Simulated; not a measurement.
Property card for BaTiO3

BaTiO3:
Space group P4mm (No. 99); a = b = 3.973 Å, c = 4.112 Å, α = β = γ = 90.00°

| atom | site | symmetry | x | y | z |
|---|---|---|---|---|---|
| Ba | 1b | 4mm | 0.5000 | 0.5000 | 0.5850 |
| Ti | 1a | 4mm | 0.0000 | 0.0000 | 0.1030 |
| O | 2c | 2mm. | 0.0000 | 0.5000 | 0.0629 |
| O | 1a | 4mm | 0.0000 | 0.0000 | 0.5461 |

Space group P4mm (No. 99); conventional cell a = 3.973 Å, b = 3.973 Å, c = 4.112 Å, α = 90.00°, β = 90.00°, γ = 90.00°.

Method: DFT-r²SCAN with PAW potentials. Structure relaxed to zero pressure with the same functional. Other levels are named where they apply.

Cell and energy:

* **Volume per atom**: 12.98 Å³
* **Density**: 5.97 g/cm³
* **Formation energy from the elements (no fitted shifts)**: -3.38 eV/atom

Electronic structure:

- Band gap = 2.23 eV (indirect)
- Valence-band maximum = at A
- Conduction-band minimum = at Γ
- Smallest direct gap on the standard path = 2.70 eV
- Electron effective mass = 0.46, 0.46, 8.8 mₑ (principal values)
- Electron effective mass with spin–orbit coupling = 0.46, 0.46, 8.8 mₑ (principal values)
- Hole effective mass = 0.84, 0.84, 23 mₑ (principal values)
- Hole effective mass with spin–orbit coupling = 0.84, 0.84, 23 mₑ (principal values)
- HSE06 gap on the r²SCAN cell = 3.31 eV
- Gap with spin–orbit coupling = 2.23 eV

Mechanics:

Bulk modulus (Birch–Murnaghan fit): 111 GPa
Pressure derivative B′: 10.1

Dielectric response:

- Electronic dielectric constant ε∞ (DFPT) = 5.69 (xx = yy), 4.99 (zz)
- Born charges (a third of the trace) = Ba +2.76, Ti +6.30, O -3.16 to -2.75 e

Phonons:

- Highest zone-centre frequency (without LO–TO term): 68.3 meV
- Zone-centre stability: unstable, softest mode 128i cm⁻¹

Charges:

* **Bader charges**: Ba +1.58, Ti +2.29, O -1.30 to -1.26 e

Measured values beside these (the calculation is for a static lattice, so differences also hold thermal and zero-point effects unless the basis says static lattice):

| quantity | measured | r²SCAN | basis and source |
|---|---|---|---|
| gap (eV) | 3.26 | 2.23 (2.23 with spin–orbit coupling); HSE06 3.31 | optical gap; temperature not stated; as given in Jiangang He, Cesare Franchini, Journal of Physics Condensed Matter (2017), arXiv:1706.08159 |

Symmetry was held in the r²SCAN relaxation. No spin polarisation was allowed. The references are the lowest solids computed at this level, not always the standard phases (solids in place of the gases). Scalar-relativistic: spin–orbit coupling is off unless named, which matters more the heavier the elements.

Potentials: the earlier of the program's two PAW sets. The files were generated under PBE; for other functionals the program regenerates the frozen cores, and for LDA and PBEsol the local potential too.
